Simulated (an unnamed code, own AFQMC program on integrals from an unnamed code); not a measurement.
# N₂ (triplet): quantum Monte Carlo beside coupled cluster at distance N1–N2 = 4.315 Å, 6-31G

Aim: compute N₂ (triplet) with auxiliary-field quantum Monte Carlo on the same integrals as coupled cluster, and set the energies side by side.

Computed with the unnamed code, Gaussian basis, and an in-house AFQMC program on its integrals; all values are calculated. Level: 6-31G, frozen cores.

To be run: Full CI; PBE (unrestricted); r2SCAN (unrestricted); PBE0 (unrestricted); B3LYP (unrestricted); CCSD(T) on ROHF; wB97M-V (unrestricted); B2PLYP (unrestricted); Full CI; Full CI (quintet); CCSDT(Q) on ROHF; Phaseless AFQMC, CISD trial on ROHF; Phaseless AFQMC, single-determinant trial on ROHF; Phaseless AFQMC, CISD trial on ROHF; Full CI; Phaseless AFQMC, CISD trial on UHF; Phaseless AFQMC, single-determinant trial on UHF.

18 further runs of the same task are left out: 1 for a known fault of the program, 17 that didn't finish.

## 1. The geometry

The geometry derives from a PBE0/def2-TZVP stationary point (not a proven minimum). One bond is set to the value named and the two fragments are kept rigid.

2 atoms, charge 0, spin multiplicity 3.

Atoms are counted from 1 here; the program's logs count them from 0.

No contacts short enough for the rule that draws bonds.

## 2. Full CI

in.yaml

```yaml
crystal:
  periodic: [false, false, false]
  atoms:
    - {symbol: N, position_ang: [0.000000, 0.000000, 0.000000]}
    - {symbol: N, position_ang: [0.000000, 0.000000, 4.315000]}
basis:
  gaussian: {orbitals: 6-31G}
magnetization: {spin_polarized: false, initial_magnetization: 2}
correlation: {method: fci, electrons: outside_noble_gas}
```

Command:

```
dft run in.yaml --threads 1 --pin off --events-out ev --progress --plain --max-ram 24576MiB --backend cuda --devices 0, --max-vram 18GiB
```

The log of the run (excerpt; [...] marks lines left out):

```text
Functional definition: HF
  name "HF"
  cite "Fock, Z. Phys. 61, 126 (1930) doi:10.1007/BF01340294"
  parent pbe
[...]
382 factors; integrals over basis functions are off by at most 2.0e-8 eV
[...]
mean field -2952.01193479 eV, -108.4844376580 hartree, gradient 1.3e-6 eV, S^2 2.000000; 36 other end points of the search recorded, 0 dependent functions left out
[...]
determinant -2951.99601600 eV, -108.4838526531 hartree, with singles and doubles -2955.50937252 eV, -108.6129661238 hartree
determinant -2951.98668403 eV, -108.4835097096 hartree, with singles and doubles -2955.50659609 eV, -108.6128640920 hartree
determinant -2951.98646855 eV, -108.4835017909 hartree, with singles and doubles -2955.50602858 eV, -108.6128432363 hartree
determinant -2951.99601600 eV, -108.4838526531 hartree, with singles and doubles -2955.56800892 eV, -108.6151209719 hartree
determinant -2951.98668403 eV, -108.4835097096 hartree, with singles and doubles -2955.56759398 eV, -108.6151057232 hartree
determinant -2951.98646855 eV, -108.4835017909 hartree, with singles and doubles -2955.56737906 eV, -108.6150978249 hartree
unrestricted determinant -2957.78958429 eV, -108.6967623608 hartree, S^2 4.0051
2 core orbitals not correlated: weight in the atoms' cores, before any rotation towards them, 1.000 or more for the frozen orbitals, at most 0.000 for the correlated occupied ones
reference -2951.99601600 eV, -108.4838526531 hartree; 6, 4 occupied and 10, 12 virtual orbitals, 382 factors
state -2961.63444887 eV, -108.8380585281 hartree
Total energy: -2961.63444887 eV, -108.8380585281 hartree
```

Run time: 42 s. Hardware: 1 × NVIDIA H100 80GB HBM3 with 1 thread of AMD EPYC 7R13 (Zen 3), shared host; peak host memory 1.5 GiB.

From the report: 2,388,528 determinants, symmetry B1u.

## 3. PBE (unrestricted)

in.yaml

```yaml
crystal:
  periodic: [false, false, false]
  atoms:
    - {symbol: N, position_ang: [0.000000, 0.000000, 0.000000]}
    - {symbol: N, position_ang: [0.000000, 0.000000, 4.315000]}
basis:
  gaussian: {orbitals: 6-31G}
magnetization: {spin_polarized: true, initial_magnetization: 2}
hamiltonian: {xc: {name: PBE}}
output: {orbitals: {seedname: orbitals}}
```

Command:

```
dft run in.yaml --threads 1 --pin off --events-out ev --progress --plain --max-ram 8192MiB --backend cpu
```

The log of the run (excerpt; [...] marks lines left out):

```text
Functional definition: PBE
  name "PBE"
  cite "Perdew, Burke & Ernzerhof, Phys. Rev. Lett. 77, 3865 (1996) doi:10.1103/PhysRevLett.77.3865"
  parent pbe
[...]
264 factors; integrals over basis functions are off by at most 1.1e-4 eV
[...]
mean field -2965.40495310 eV, -108.9766220027 hartree, gradient 3.7e-6 eV, S^2 4.000809; 20 other end points of the search recorded, 0 dependent functions left out
reference -2965.40496865 eV, -108.9766225741 hartree; 8, 6 occupied and 10, 12 virtual orbitals, 264 factors
Total energy: -2965.40496865 eV, -108.9766225741 hartree
```

Run time: 8 s. Hardware: 1 thread of AMD EPYC 7R13 (Zen 3), shared host; peak memory 1.5 GiB.

From the report: ⟨S²⟩ of the determinant 4.001 (pure triplet: 2.00). The determinant is far from a pure spin state, so its energy mixes those of several spin states (harmless only where they are near-degenerate, as at dissociation).

## 4. r2SCAN (unrestricted)

Changes to in.yaml since step 3:

```diff
@@ -8,3 +8,2 @@
 magnetization: {spin_polarized: true, initial_magnetization: 2}
-hamiltonian: {xc: {name: PBE}}
-output: {orbitals: {seedname: orbitals}}
+hamiltonian: {xc: {name: r2SCAN}}
```

Same command.

The log of the run (excerpt; [...] marks lines left out):

```text
Functional definition: r2SCAN
  name "r2SCAN"
  cite "Furness, Kaplan, Ning, Perdew & Sun, J. Phys. Chem. Lett. 11, 8208 (2020) doi:10.1021/acs.jpclett.0c02405"
  cite "Furness, Kaplan, Ning, Perdew & Sun, J. Phys. Chem. Lett. 11, 9248 (2020) doi:10.1021/acs.jpclett.0c03077"
  parent r2scan
[...]
264 factors; integrals over basis functions are off by at most 1.1e-4 eV
[...]
mean field -2967.89489168 eV, -109.0681255579 hartree, gradient 7.1e-6 eV, S^2 4.003226; 13 other end points of the search recorded, 0 dependent functions left out
reference -2967.89489583 eV, -109.0681257105 hartree; 8, 6 occupied and 10, 12 virtual orbitals, 264 factors
Total energy: -2967.89489583 eV, -109.0681257105 hartree
```

Wall time 9 s (1 thread of AMD EPYC 7R13 (Zen 3), shared host); peak memory 1.5 GiB.

From the report: ⟨S²⟩ of the determinant 4.003 (pure triplet: 2.00). The determinant is far from a pure spin state, so its energy mixes those of several spin states (harmless only where they are near-degenerate, as at dissociation).

## 5. PBE0 (unrestricted)

Changes to in.yaml since step 4:

```diff
@@ -8,2 +8,3 @@
 magnetization: {spin_polarized: true, initial_magnetization: 2}
-hamiltonian: {xc: {name: r2SCAN}}
+hamiltonian: {xc: {name: PBE0}}
+output: {orbitals: {seedname: orbitals}}
```

Same command.

The log of the run (excerpt; [...] marks lines left out):

```text
Functional definition: PBE0
  name "PBE0"
  cite "Adamo & Barone, J. Chem. Phys. 110, 6158 (1999) doi:10.1063/1.478522"
  cite "Perdew, Burke & Ernzerhof, Phys. Rev. Lett. 77, 3865 (1996) doi:10.1103/PhysRevLett.77.3865"
  parent pbe
[...]
264 factors; integrals over basis functions are off by at most 1.1e-4 eV
[...]
mean field -2966.02921681 eV, -108.9995632708 hartree, gradient 8.2e-7 eV, S^2 4.001735; 16 other end points of the search recorded, 0 dependent functions left out
reference -2966.02922846 eV, -108.9995636990 hartree; 8, 6 occupied and 10, 12 virtual orbitals, 264 factors
Total energy: -2966.02922846 eV, -108.9995636990 hartree
```

Run time: 6.5 s. Hardware: 1 thread of AMD EPYC 7R13 (Zen 3), shared host; peak memory 1.5 GiB.

From the report: ⟨S²⟩ of the determinant 4.002 (pure triplet: 2.00). The determinant is far from a pure spin state, so its energy mixes those of several spin states (harmless only where they are near-degenerate, as at dissociation).

## 6. B3LYP (unrestricted)

Changes to in.yaml since step 5:

```diff
@@ -8,3 +8,2 @@
 magnetization: {spin_polarized: true, initial_magnetization: 2}
-hamiltonian: {xc: {name: PBE0}}
-output: {orbitals: {seedname: orbitals}}
+hamiltonian: {xc: {name: B3LYP}}
```

The command is unchanged.

The log of the run (excerpt; [...] marks lines left out):

```text
Functional definition: B3LYP
  name "B3LYP"
  cite "Stephens, Devlin, Chabalowski & Frisch, J. Phys. Chem. 98, 11623 (1994) doi:10.1021/j100096a001"
  cite "Becke, Phys. Rev. A 38, 3098 (1988) doi:10.1103/PhysRevA.38.3098"
  cite "Lee, Yang & Parr, Phys. Rev. B 37, 785 (1988) doi:10.1103/PhysRevB.37.785"
  cite "Vosko, Wilk & Nusair, Can. J. Phys. 58, 1200 (1980) doi:10.1139/p80-159"
[...]
264 factors; integrals over basis functions are off by at most 1.1e-4 eV
[...]
mean field -2969.33237028 eV, -109.1209519221 hartree, gradient 1.5e-6 eV, S^2 4.002036; 16 other end points of the search recorded, 0 dependent functions left out
reference -2969.33251869 eV, -109.1209573759 hartree; 8, 6 occupied and 10, 12 virtual orbitals, 264 factors
Total energy: -2969.33251869 eV, -109.1209573759 hartree
```

It took 6.5 s on 1 thread of AMD EPYC 7R13 (Zen 3), shared host; peak memory 1.5 GiB.

From the report: ⟨S²⟩ of the determinant 4.002 (pure triplet: 2.00). The determinant is far from a pure spin state, so its energy mixes those of several spin states (harmless only where they are near-degenerate, as at dissociation).

## 7. CCSD(T) on ROHF

in.yaml

```yaml
crystal:
  periodic: [false, false, false]
  atoms:
    - {symbol: N, position_ang: [0.000000, 0.000000, 0.000000]}
    - {symbol: N, position_ang: [0.000000, 0.000000, 4.315000]}
basis:
  gaussian: {orbitals: 6-31G}
magnetization: {spin_polarized: false, initial_magnetization: 2}
correlation: {method: ccsd_t, electrons: outside_noble_gas, hamiltonian_folder: ham}
```

Command:

```
dft run in.yaml --threads 1 --pin off --events-out ev --progress --plain --max-ram 24576MiB --backend cuda --devices 0, --max-vram 18GiB
```

The log of the run (excerpt; [...] marks lines left out):

```text
Functional definition: HF
  name "HF"
  cite "Fock, Z. Phys. 61, 126 (1930) doi:10.1007/BF01340294"
  parent pbe
[...]
264 factors; integrals over basis functions are off by at most 1.1e-4 eV
[...]
mean field -2952.01192964 eV, -108.4844374687 hartree, gradient 8.2e-7 eV, S^2 2.000000; 37 other end points of the search recorded, 0 dependent functions left out
[...]
determinant -2952.01192964 eV, -108.4844374687 hartree, with singles and doubles -2955.43508236 eV, -108.6102360107 hartree
determinant -2952.01064980 eV, -108.4843904355 hartree, with singles and doubles -2955.43411140 eV, -108.6102003289 hartree
[...]
second order -2.30944738 eV of doubles, -0.01340830 eV of singles
cycle   1  -3.55847793 eV  change    2.8e-6 eV  update   9.5e-6
[...]
cycle  18  -3.55840403 eV  change    1.1e-5 eV  update   1.6e-6
perturbative correction -0.23855856 eV, -0.0087668655 hartree
WARN: these amplitudes may be one of several solutions (largest doubles amplitude 0.51, level shift 0.00 eV)
WARN: in the space of 9 natural orbitals, full CI finds another state of this spin 5.596 eV below this run's state, or below the method's energy where it doesn't find this run's state
WARN: the method's energy lies above the unrestricted determinant's, so it is not that of the lowest state
Total energy: -2955.80889223 eV, -108.6239732702 hartree
```

It took 50 s on 1 × NVIDIA H100 80GB HBM3 with 1 thread of AMD EPYC 7R13 (Zen 3), shared host; peak host memory 1.5 GiB.

From the report: correlation -3.7970 eV; T1 0.006; largest double amplitude 0.51. The report flags that the cluster equations may have other roots.

This run also writes the integrals to the folder ham.

## 8. wB97M-V (unrestricted)

in.yaml

```yaml
crystal:
  periodic: [false, false, false]
  atoms:
    - {symbol: N, position_ang: [0.000000, 0.000000, 0.000000]}
    - {symbol: N, position_ang: [0.000000, 0.000000, 4.315000]}
basis:
  gaussian: {orbitals: 6-31G}
magnetization: {spin_polarized: true, initial_magnetization: 2}
hamiltonian: {xc: {name: wB97M-V}}
output: {orbitals: {seedname: orbitals}}
```

Command:

```
dft run in.yaml --threads 1 --pin off --events-out ev --progress --plain --max-ram 8192MiB --backend cpu
```

The log of the run (excerpt; [...] marks lines left out):

```text
Functional definition: wB97M-V
  name "wB97M-V"
  cite "Mardirossian & Head-Gordon, J. Chem. Phys. 144, 214110 (2016) doi:10.1063/1.4952647"
  cite "Becke, J. Chem. Phys. 107, 8554 (1997) doi:10.1063/1.475007"
  cite "Vydrov & Van Voorhis, J. Chem. Phys. 133, 244103 (2010) doi:10.1063/1.3521275"
  # Of w^i u^j: cxij and so on, Table III.
[...]
  gx(w, u) = 1 - cx + cx01*u + cx10*w
[...]
264 factors; integrals over basis functions are off by at most 1.1e-4 eV
78 factors; integrals over basis functions are off by at most 2.4e-6 eV
[...]
mean field -2968.29148357 eV, -109.0827000410 hartree, gradient 1.7e-6 eV, S^2 4.001944; 7 other end points of the search recorded, 0 dependent functions left out
reference -2968.29150066 eV, -109.0827006690 hartree; 8, 6 occupied and 10, 12 virtual orbitals, 264 factors
Total energy: -2968.29150066 eV, -109.0827006690 hartree
```

Run time: 22 s. Hardware: 1 thread of AMD EPYC 7R13 (Zen 3), shared host; peak memory 1.5 GiB.

From the report: ⟨S²⟩ of the determinant 4.002 (pure triplet: 2.00). The determinant is far from a pure spin state, so its energy mixes those of several spin states (harmless only where they are near-degenerate, as at dissociation).

## 9. B2PLYP (unrestricted)

Changes to in.yaml since step 8:

```diff
@@ -8,3 +8,3 @@
 magnetization: {spin_polarized: true, initial_magnetization: 2}
-hamiltonian: {xc: {name: wB97M-V}}
-output: {orbitals: {seedname: orbitals}}
+hamiltonian: {xc: {name: B2PLYP}}
+correlation: {electrons: outside_noble_gas}
```

Same command.

The log of the run (excerpt; [...] marks lines left out):

```text
Functional definition: B2PLYP
  name "B2PLYP"
  cite "Grimme, J. Chem. Phys. 124, 034108 (2006) doi:10.1063/1.2148954"
  cite "Becke, Phys. Rev. A 38, 3098 (1988) doi:10.1103/PhysRevA.38.3098"
  cite "Lee, Yang & Parr, Phys. Rev. B 37, 785 (1988) doi:10.1103/PhysRevB.37.785"
[...]
264 factors; integrals over basis functions are off by at most 1.1e-4 eV
[...]
mean field -2965.68090884 eV, -108.9867631892 hartree, gradient 1.5e-10 eV, S^2 4.003105; 14 other end points of the search recorded, 0 dependent functions left out
2 core orbitals not correlated: weight in the atoms' cores, before any rotation towards them, 1.000 or more for the frozen orbitals, at most 0.000 for the correlated occupied ones
reference -2965.68100427 eV, -108.9867666961 hartree; 6, 4 occupied and 10, 12 virtual orbitals, 264 factors
second order -1.91539200 eV of doubles, -0.00000000 eV of singles
Total energy: -2966.19816011 eV, -109.0057718227 hartree
```

Wall time 7 s (1 thread of AMD EPYC 7R13 (Zen 3), shared host); peak memory 1.5 GiB.

From the report: ⟨S²⟩ of the determinant 4.003 (pure triplet: 2.00). The determinant is far from a pure spin state, so its energy mixes those of several spin states (harmless only where they are near-degenerate, as at dissociation).

## 10. Full CI

in.yaml

```yaml
hamiltonian:
  integrals:
    folder: ../ham
correlation: {method: fci}
```

Command:

```
dft run in.yaml --threads 1 --pin off --events-out ev --progress --plain --max-ram 24576MiB --backend cuda --devices 0, --max-vram 18GiB
```

The log of the run:

```text
Functional definition: HF
  name "HF"
  cite "Fock, Z. Phys. 61, 126 (1930) doi:10.1007/BF01340294"
  parent pbe
  exchange = exact_x
  correlation = 0
reference -2952.01192964 eV, -108.4844374687 hartree; 6, 4 occupied and 10, 12 virtual orbitals, 264 factors
state -2961.63450879 eV, -108.8380607301 hartree
Total energy: -2961.63450879 eV, -108.8380607301 hartree
```

Run time: 9.5 s. Hardware: 1 × NVIDIA H100 80GB HBM3 with 1 thread of AMD EPYC 7R13 (Zen 3), shared host; peak host memory 1.5 GiB.

From the report: 14,574,560 determinants.

## 11. Full CI (quintet)

in.yaml

```yaml
crystal:
  periodic: [false, false, false]
  atoms:
    - {symbol: N, position_ang: [0.000000, 0.000000, 0.000000]}
    - {symbol: N, position_ang: [0.000000, 0.000000, 4.315000]}
basis:
  gaussian: {orbitals: 6-31G}
magnetization: {spin_polarized: false, initial_magnetization: 4}
correlation: {method: fci, electrons: outside_noble_gas}
```

Launched as before.

The log of the run (excerpt; [...] marks lines left out):

```text
Functional definition: HF
  name "HF"
  cite "Fock, Z. Phys. 61, 126 (1930) doi:10.1007/BF01340294"
  parent pbe
[...]
382 factors; integrals over basis functions are off by at most 2.0e-8 eV
[...]
mean field -2950.57597436 eV, -108.4316670855 hartree, gradient 2.0e-6 eV, S^2 6.000000; 17 other end points of the search recorded, 0 dependent functions left out
[...]
reference -2950.57597436 eV, -108.4316670855 hartree; 7, 3 occupied and 9, 13 virtual orbitals, 382 factors
state -2961.63426859 eV, -108.8380519028 hartree
2 core orbitals not correlated: weight in the atoms' cores, before any rotation towards them, 1.000 or more for the frozen orbitals, at most 0.000 for the correlated occupied ones
state -2961.63426995 eV, -108.8380519528 hartree
Total energy: -2961.63426995 eV, -108.8380519528 hartree
```

Wall time 40 s (1 × NVIDIA H100 80GB HBM3 with 1 thread of AMD EPYC 7R13 (Zen 3), shared host); peak host memory 1.5 GiB.

From the report: 801,328 determinants, symmetry Ag.

(Part 1 of 3 ends here.)
